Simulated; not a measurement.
# SiN₂H (sextet): correlated methods under varied settings

Aim: run SiN₂H (sextet) at one geometry under a spread of methods and options, and see what each costs and gives.

The runs use an electronic-structure code, Gaussian basis; the settings change from run to run.

22 further runs of the same task are left out: 12 that didn't finish, 10 set aside as unsound or not needed. Runs told in other sessions of the task aren't counted.

### 1 The geometry

The geometry is a PBE0/def2-TZVP stationary point (not a proven minimum) of the parent state, kept for this charge and spin.

4 atoms, charge 0, spin multiplicity 6.

Atoms are counted from 1 here; the program's logs count them from 0.

Bond lengths: N1–Si2 1.697 Å, Si2–N3 1.697 Å, Si2–H4 1.480 Å. Angles: N1–Si2–N3 124.0°, N1–Si2–H4 118.0°, N3–Si2–H4 118.0°.

As a file:

```xyz
4
HN2Si
N     0.0000   -0.4320    1.4989
Si    0.0000    0.3647    0.0000
N     0.0000   -0.4320   -1.4989
H     0.0000    1.8442    0.0000
```

### 2 HF (ROHF)/def2-SVP

Input file in.yaml:

```yaml
crystal:
  periodic: [false, false, false]
  atoms:
    - {symbol: N, position_ang: [0.000000, -0.431982, 1.498918]}
    - {symbol: Si, position_ang: [0.000000, 0.364687, 0.000000]}
    - {symbol: N, position_ang: [0.000000, -0.431982, -1.498918]}
    - {symbol: H, position_ang: [0.000000, 1.844223, 0.000000]}
basis:
  gaussian: {orbitals: def2-SVP, point_charges: [{charge: 1.00, position_ang: [4.815, 0.316, -0.564]}]}
magnetization: {spin_polarized: false, initial_magnetization: 5}
hamiltonian: {xc: hf}
scf: {lower_state_search: off}
output: {orbitals: {seedname: orbitals}}
```

On the command line:

```
> dft run in.yaml --threads 1 --pin off --events-out ev --progress --plain --max-ram 2393MiB
```

Log:

```text
Functional definition: HF
  name "HF"
  cite "Fock, Z. Phys. 61, 126 (1930) doi:10.1007/BF01340294"
  parent pbe
  exchange = exact_x
  correlation = 0
these checks for a lower state are left out or cut short: stability, starts, cluster_reference, orbital_swaps, neighbouring_geometries, increment
498 factors; integrals over basis functions are off by at most 1.1e-3 eV
mean field evaluation 1: about -10826.7707 eV, gradient 1.5e1 eV
mean field evaluation 2: about -10826.7724 eV, gradient 1.5e1 eV
mean field evaluation 4: about -10829.5455 eV, gradient 2.5e0 eV
mean field evaluation 8: about -10829.5844 eV, gradient 2.3e-1 eV
mean field -10829.58849826 eV, -397.9800367523 hartree, gradient 1.4e-6 eV, S^2 8.750000; 0 other end points of the search recorded, 0 dependent functions left out
reference -10829.58849826 eV, -397.9800367523 hartree; 17, 12 occupied and 34, 39 virtual orbitals, 498 factors
Total energy: -10829.58849826 eV, -397.9800367523 hartree
Checks for a lower state left out: stability, starts, cluster_reference, orbital_swaps, neighbouring_geometries, increment
```

Wall time 0.27 s (1 thread of AMD EPYC 7B13, shared host).

### 3 BCCD(T) on ROHF/STO-3G

Input file in.yaml:

```yaml
crystal:
  periodic: [false, false, false]
  atoms:
    - {symbol: N, position_ang: [0.000000, -0.431982, 1.498918]}
    - {symbol: Si, position_ang: [0.000000, 0.364687, 0.000000]}
    - {symbol: N, position_ang: [0.000000, -0.431982, -1.498918]}
    - {symbol: H, position_ang: [0.000000, 1.844223, 0.000000]}
basis:
  gaussian: {orbitals: STO-3G}
magnetization: {spin_polarized: false, initial_magnetization: 5}
correlation: {method: bccd_t, electrons: all}
```

Launched as before.

Log, cut to the lines that bear on the results:

```text
Functional definition: HF
  name "HF"
  cite "Fock, Z. Phys. 61, 126 (1930) doi:10.1007/BF01340294"
  parent pbe
[...]
238 factors; integrals over basis functions are off by at most 2.7e-5 eV
[...]
mean field -10706.57741171 eV, -393.4594627017 hartree, gradient 7.7e-6 eV, S^2 8.750000; 0 other end points of the search recorded, 0 dependent functions left out
[...]
reference -10706.57741171 eV, -393.4594627017 hartree; 17, 12 occupied and 3, 8 virtual orbitals, 238 factors
second order -1.26260831 eV of doubles, -0.09431241 eV of singles
cycle   1  -1.78647107 eV  change   -4.3e-1 eV  update   6.3e-2
[...]
cycle  11  -2.11829482 eV  change    3.4e-6 eV  update   3.1e-5
perturbative correction -0.03418759 eV, -0.0012563709 hartree
Total energy: -10708.72989413 eV, -393.5385649714 hartree
```

It took 0.69 s on 1 thread of AMD EPYC 7B13, shared host.

From the report: correlation -2.1525 eV; largest double amplitude 0.07.

### 4 CCSDT on UHF/STO-3G

Edit in.yaml of step 3 so:

```diff
@@ -9,3 +9,4 @@
   gaussian: {orbitals: STO-3G}
-magnetization: {spin_polarized: false, initial_magnetization: 5}
-correlation: {method: bccd_t, electrons: all}
+magnetization: {spin_polarized: true, initial_magnetization: 5}
+correlation: {method: ccsdt, electrons: outside_noble_gas}
+accuracy: high
```

The command is unchanged.

Log, cut to the lines that bear on the results:

```text
Functional definition: HF
  name "HF"
  cite "Fock, Z. Phys. 61, 126 (1930) doi:10.1007/BF01340294"
  parent pbe
[...]
361 factors; integrals over basis functions are off by at most 2.0e-8 eV
[...]
mean field -10706.74222792 eV, -393.4655195855 hartree, gradient 6.8e-8 eV, S^2 8.769153; 4 other end points of the search recorded, 0 dependent functions left out
determinant -10706.74222792 eV, -393.4655195855 hartree, with singles and doubles -10708.62674170 eV, -393.5347741896 hartree
determinant -10703.45922780 eV, -393.3448715565 hartree, with singles and doubles -10706.76020338 eV, -393.4661801714 hartree
determinant -10701.60306049 eV, -393.2766586660 hartree, with singles and doubles -10703.40760465 eV, -393.3429744406 hartree
7 core orbitals not correlated: weight in the atoms' cores, before any rotation towards them, 1.000 or more for the frozen orbitals, at most 0.000 for the correlated occupied ones
reference -10706.74222792 eV, -393.4655195855 hartree; 10, 5 occupied and 3, 8 virtual orbitals, 361 factors
second order -1.14584724 eV of doubles, -0.00000000 eV of singles
cycle   1  -1.52974717 eV  change   -3.8e-1 eV  update   6.3e-2
[...]
cycle  32  -1.93132010 eV  change  -1.4e-10 eV  update   1.4e-9
Total energy: -10708.67354802 eV, -393.5364942900 hartree
```

Run time: 2.3 s. Hardware: 1 thread of AMD EPYC 7B13, shared host.

From the report: ⟨S²⟩ of the determinant 8.769 (pure sextet: 8.75); correlation -1.9313 eV; T1 0.012; largest double amplitude 0.08.

### 5 HF (ROHF)/6-31G*

Input file in.yaml:

```yaml
crystal:
  periodic: [false, false, false]
  atoms:
    - {symbol: N, position_ang: [0.000000, -0.431982, 1.498918]}
    - {symbol: Si, position_ang: [0.000000, 0.364687, 0.000000]}
    - {symbol: N, position_ang: [0.000000, -0.431982, -1.498918]}
    - {symbol: H, position_ang: [0.000000, 1.844223, 0.000000]}
basis:
  gaussian: {orbitals: "6-31G*", fitting: {mean_field: def2-universal-jkfit}, point_charges: [{charge: -1.00, position_ang: [3.028, 0.839, 0.489]}]}
magnetization: {spin_polarized: false, initial_magnetization: 5}
hamiltonian: {xc: hf}
scf: {lower_state_search: off}
output: {orbitals: {seedname: orbitals}}
```

Launched as before.

Log:

```text
Functional definition: HF
  name "HF"
  cite "Fock, Z. Phys. 61, 126 (1930) doi:10.1007/BF01340294"
  parent pbe
  exchange = exact_x
  correlation = 0
these checks for a lower state are left out or cut short: stability, starts, cluster_reference, orbital_swaps, neighbouring_geometries, increment
300 factors; integrals over basis functions are off by at most 8.0e-2 eV
mean field evaluation 1: about -10831.9376 eV, gradient 1.6e1 eV
mean field evaluation 2: about -10834.7915 eV, gradient 7.0e0 eV
mean field evaluation 4: about -10835.1604 eV, gradient 7.6e-1 eV
mean field evaluation 8: about -10835.1693 eV, gradient 3.5e-6 eV
mean field -10835.16929160 eV, -398.1851271247 hartree, gradient 3.5e-6 eV, S^2 8.750000; 0 other end points of the search recorded, 0 dependent functions left out
reference -10835.16929160 eV, -398.1851271247 hartree; 17, 12 occupied and 34, 39 virtual orbitals, 300 factors
Total energy: -10835.16929160 eV, -398.1851271247 hartree
Checks for a lower state left out: stability, starts, cluster_reference, orbital_swaps, neighbouring_geometries, increment
```

It took 0.18 s on 1 thread of AMD EPYC 7B13, shared host.

### 6 CCSD(T) on ROHF/cc-pVDZ

Input file in.yaml:

```yaml
crystal:
  periodic: [false, false, false]
  atoms:
    - {symbol: N, position_ang: [0.000000, -0.431982, 1.498918]}
    - {symbol: Si, position_ang: [0.000000, 0.364687, 0.000000]}
    - {symbol: N, position_ang: [0.000000, -0.431982, -1.498918]}
    - {symbol: H, position_ang: [0.000000, 1.844223, 0.000000]}
basis:
  gaussian: {orbitals: cc-pVDZ}
magnetization: {spin_polarized: false, initial_magnetization: 5}
correlation: {method: ccsd_t, electrons: outside_noble_gas}
scf: {lower_state_search: off}
```

The command is unchanged.

Log, cut to the lines that bear on the results:

```text
Functional definition: HF
  name "HF"
  cite "Fock, Z. Phys. 61, 126 (1930) doi:10.1007/BF01340294"
  parent pbe
[...]
499 factors; integrals over basis functions are off by at most 1.0e-3 eV
[...]
mean field -10834.72839382 eV, -398.1689244301 hartree, gradient 1.7e-6 eV, S^2 8.750000; 0 other end points of the search recorded, 0 dependent functions left out
7 core orbitals not correlated: weight in the atoms' cores, before any rotation towards them, 1.000 or more for the frozen orbitals, at most 0.000 for the correlated occupied ones
reference -10834.72839382 eV, -398.1689244301 hartree; 10, 5 occupied and 34, 39 virtual orbitals, 499 factors
second order -7.24414095 eV of doubles, -0.24088389 eV of singles
cycle   1  -8.42433972 eV  change   -9.3e-1 eV  update   7.1e-2
[...]
cycle  12  -8.78506660 eV  change    4.4e-6 eV  update   1.4e-5
perturbative correction -0.20539510 eV, -0.0075481309 hartree
Total energy: -10843.71885552 eV, -398.4993178038 hartree
Checks for a lower state left out: stability, starts, cluster_reference, orbital_swaps, neighbouring_geometries, increment
```

Wall time 1.9 s (1 thread of AMD EPYC 7B13, shared host).

From the report: correlation -8.9905 eV; T1 0.024; largest double amplitude 0.06.

### 7 CCSD on ROHF/cc-pVDZ

Edit in.yaml of step 6 so:

```diff
@@ -10,3 +10,2 @@
 magnetization: {spin_polarized: false, initial_magnetization: 5}
-correlation: {method: ccsd_t, electrons: outside_noble_gas}
-scf: {lower_state_search: off}
+correlation: {method: ccsd, electrons: all}
```

The command is unchanged.

Log, cut to the lines that bear on the results:

```text
Functional definition: HF
  name "HF"
  cite "Fock, Z. Phys. 61, 126 (1930) doi:10.1007/BF01340294"
  parent pbe
[...]
499 factors; integrals over basis functions are off by at most 1.0e-3 eV
[...]
mean field -10834.72839382 eV, -398.1689244301 hartree, gradient 1.7e-6 eV, S^2 8.750000; 8 other end points of the search recorded, 0 dependent functions left out
[...]
determinant -10834.72839382 eV, -398.1689244301 hartree, with singles and doubles -10843.79577092 eV, -398.5021443925 hartree
determinant -10832.63074096 eV, -398.0918371093 hartree, with singles and doubles -10842.05647530 eV, -398.4382264575 hartree
determinant -10831.04693118 eV, -398.0336331734 hartree, with singles and doubles -10840.22493818 eV, -398.3709187096 hartree
reference -10834.72839382 eV, -398.1689244301 hartree; 17, 12 occupied and 34, 39 virtual orbitals, 499 factors
second order -7.54899314 eV of doubles, -0.24378740 eV of singles
cycle   1  -9.06842697 eV  change   -1.0e-3 eV  update   1.7e-3
[...]
cycle   8  -9.07016690 eV  change    2.0e-5 eV  update   1.0e-5
Total energy: -10843.79856071 eV, -398.5022469155 hartree
```

It took 8 s on 1 thread of AMD EPYC 7B13, shared host.

From the report: correlation -9.0702 eV; T1 0.017; largest double amplitude 0.05.

### 8 BCCD(T)/cc-pVDZ

Edit in.yaml of step 7 so:

```diff
@@ -8,4 +8,6 @@
 basis:
-  gaussian: {orbitals: cc-pVDZ}
-magnetization: {spin_polarized: false, initial_magnetization: 5}
-correlation: {method: ccsd, electrons: all}
+  gaussian: {orbitals: cc-pVDZ, point_charges: [{charge: 1.00, position_ang: [3.704, 0.740, -0.073]}]}
+magnetization: {spin_polarized: true, initial_magnetization: 5}
+hamiltonian: {xc: {name: B3LYP}}
+correlation: {method: bccd_t, electrons: outside_noble_gas, diis_vectors: 2}
+output: {forces: true}
```

Launched as before.

Log, cut to the lines that bear on the results:

```text
Functional definition: B3LYP
  name "B3LYP"
  cite "Stephens, Devlin, Chabalowski & Frisch, J. Phys. Chem. 98, 11623 (1994) doi:10.1021/j100096a001"
  cite "Becke, Phys. Rev. A 38, 3098 (1988) doi:10.1103/PhysRevA.38.3098"
  cite "Lee, Yang & Parr, Phys. Rev. B 37, 785 (1988) doi:10.1103/PhysRevB.37.785"
  cite "Vosko, Wilk & Nusair, Can. J. Phys. 58, 1200 (1980) doi:10.1139/p80-159"
[...]
499 factors; integrals over basis functions are off by at most 1.0e-3 eV
[...]
mean field -10864.53466109 eV, -399.2642845489 hartree, gradient 3.9e-6 eV, S^2 8.760295; 4 other end points of the search recorded, 0 dependent functions left out
7 core orbitals not correlated: weight in the atoms' cores, before any rotation towards them, 1.000 or more for the frozen orbitals, at most 0.000 for the correlated occupied ones
reference -10834.68978100 eV, -398.1675054353 hartree; 10, 5 occupied and 34, 39 virtual orbitals, 499 factors
second order -7.63492183 eV of doubles, -0.38678910 eV of singles
cycle   1  -8.60387912 eV  change   -5.8e-1 eV  update   7.8e-2
[...]
cycle  42  -8.94190969 eV  change   -3.6e-8 eV  update   2.7e-7
perturbative correction -0.21495298 eV, -0.0078993763 hartree
[...]
Total energy: -10843.84664367 eV, -398.5040139317 hartree
Atom 0 at     0.000000    -0.431982     1.498918 Å, force    -0.726383    -2.430074     4.362560 eV/Å
Atom 1 at     0.000000     0.364687     0.000000 Å, force     2.519482     4.812434     0.002551 eV/Å
Atom 2 at     0.000000    -0.431982    -1.498918 Å, force    -0.731371    -2.432187    -4.370134 eV/Å
Atom 3 at     0.000000     1.844223     0.000000 Å, force    -0.780154     0.076446    -0.002545 eV/Å
Dipole moment:    -0.445320     0.103876     0.005664 e Å
```

It took 16 s on 1 thread of AMD EPYC 7B13, shared host; peak memory 0.27 GiB.

From the report: ⟨S²⟩ of the determinant 8.760 (pure sextet: 8.75); correlation -9.1569 eV; largest double amplitude 0.04.

### 9 HF (UHF)/def2-SVP

Input file in.yaml:

```yaml
crystal:
  periodic: [false, false, false]
  atoms:
    - {symbol: N, position_ang: [0.000000, -0.431982, 1.498918]}
    - {symbol: Si, position_ang: [0.000000, 0.364687, 0.000000]}
    - {symbol: N, position_ang: [0.000000, -0.431982, -1.498918]}
    - {symbol: H, position_ang: [0.000000, 1.844223, 0.000000]}
basis:
  gaussian: {orbitals: def2-SVP}
magnetization: {spin_polarized: true, initial_magnetization: 5}
hamiltonian: {xc: hf}
output: {forces: true, orbitals: {seedname: orbitals}}
```

Launched as before.

Log, cut to the lines that bear on the results:

```text
Functional definition: HF
  name "HF"
  cite "Fock, Z. Phys. 61, 126 (1930) doi:10.1007/BF01340294"
  parent pbe
[...]
498 factors; integrals over basis functions are off by at most 1.1e-3 eV
[...]
mean field -10829.88086728 eV, -397.9907811155 hartree, gradient 2.5e-5 eV, S^2 8.786780; 3 other end points of the search recorded, 0 dependent functions left out
[...]
reference -10829.88086728 eV, -397.9907811155 hartree; 17, 12 occupied and 34, 39 virtual orbitals, 498 factors
Total energy: -10829.88086728 eV, -397.9907811155 hartree
Atom 0 at     0.000000    -0.431982     1.498918 Å, force    -0.000000    -2.277037     3.658593 eV/Å
Atom 1 at     0.000000     0.364687     0.000000 Å, force     0.000000     4.993837    -0.000000 eV/Å
Atom 2 at     0.000000    -0.431982    -1.498918 Å, force    -0.000000    -2.277037    -3.658593 eV/Å
Atom 3 at     0.000000     1.844223     0.000000 Å, force     0.000000    -0.439764     0.000000 eV/Å
Dipole moment:     0.000000     0.194830    -0.000000 e Å
```

Run time: 1.5 s. Hardware: 1 thread of AMD EPYC 7B13, shared host.

From the report: ⟨S²⟩ of the determinant 8.787 (pure sextet: 8.75).

### 10 BCCD(T)/6-31G

Edit in.yaml of step 9 so:

```diff
@@ -8,5 +8,5 @@
 basis:
-  gaussian: {orbitals: def2-SVP}
+  gaussian: {orbitals: 6-31G}
 magnetization: {spin_polarized: true, initial_magnetization: 5}
-hamiltonian: {xc: hf}
-output: {forces: true, orbitals: {seedname: orbitals}}
+hamiltonian: {xc: {name: PBE}}
+correlation: {method: bccd_t, electrons: outside_noble_gas}
```

Launched as before.

Log, cut to the lines that bear on the results:

```text
Functional definition: PBE
  name "PBE"
  cite "Perdew, Burke & Ernzerhof, Phys. Rev. Lett. 77, 3865 (1996) doi:10.1103/PhysRevLett.77.3865"
  parent pbe
[...]
436 factors; integrals over basis functions are off by at most 2.0e-4 eV
[...]
mean field -10853.80027302 eV, -398.8698030633 hartree, gradient 6.4e-6 eV, S^2 8.756052; 10 other end points of the search recorded, 0 dependent functions left out
7 core orbitals not correlated: weight in the atoms' cores, before any rotation towards them, 1.000 or more for the frozen orbitals, at most 0.000 for the correlated occupied ones
reference -10830.86877155 eV, -398.0270859280 hartree; 10, 5 occupied and 16, 21 virtual orbitals, 436 factors
second order -4.52968840 eV of doubles, -0.65798701 eV of singles
cycle   1  -5.30768907 eV  change   -1.1e-1 eV  update   9.1e-2
[...]
cycle  15  -5.68377301 eV  change    1.2e-5 eV  update   8.6e-6
perturbative correction -0.09846071 eV, -0.0036183645 hartree
Total energy: -10836.65100527 eV, -398.2395790979 hartree
```

Wall time 4.7 s (1 thread of AMD EPYC 7B13, shared host).

From the report: ⟨S²⟩ of the determinant 8.756 (pure sextet: 8.75); correlation -5.7822 eV; largest double amplitude 0.05.

### 11 The runs in one table

Where basis and cores are those of an earlier UCCSDT(Q)/cc-pVDZ run (-10843.7876 eV), and the records show the same count of frozen orbitals and kind of state, the miss against it is given; a blank cell means that this couldn't be shown.

```
                                                     level         correlated  functions  energy (eV)  from UCCSDT(Q) (meV)    time
                HF (ROHF)/def2-SVP (beside a point charge)                            51  -10829.5885                        0.27 s
                                    BCCD(T) on ROHF/STO-3G                all         20  -10708.7299                        0.69 s
                                       CCSDT on UHF/STO-3G  outside noble gas         20  -10708.6735                         2.3 s
                  HF (ROHF)/6-31G* (beside a point charge)                            51  -10835.1693                        0.18 s
                                   CCSD(T) on ROHF/cc-pVDZ  outside noble gas         51  -10843.7189                  68.7   1.9 s
                                      CCSD on ROHF/cc-pVDZ                all         51  -10843.7986                           8 s
BCCD(T)/cc-pVDZ (beside a point charge, on B3LYP orbitals)  outside noble gas         51  -10843.8466                          16 s
                                         HF (UHF)/def2-SVP                            51  -10829.8809                         1.5 s
                           BCCD(T)/6-31G (on PBE orbitals)  outside noble gas         33  -10836.6510                         4.7 s
```

### 12 Outcome

```
quantity                                                             value
    runs                                                                 9
quickest                  HF (ROHF)/6-31G* (beside a point charge), 0.18 s
 slowest  BCCD(T)/cc-pVDZ (beside a point charge, on B3LYP orbitals), 16 s
```

In words: Total energies in different bases, with other cores or another treatment of relativity can't be set against each other. BCCD(T)/cc-pVDZ (beside a point charge, on B3LYP orbitals) took 86 times as long as HF (ROHF)/6-31G* (beside a point charge); the jobs differ in more than the method.
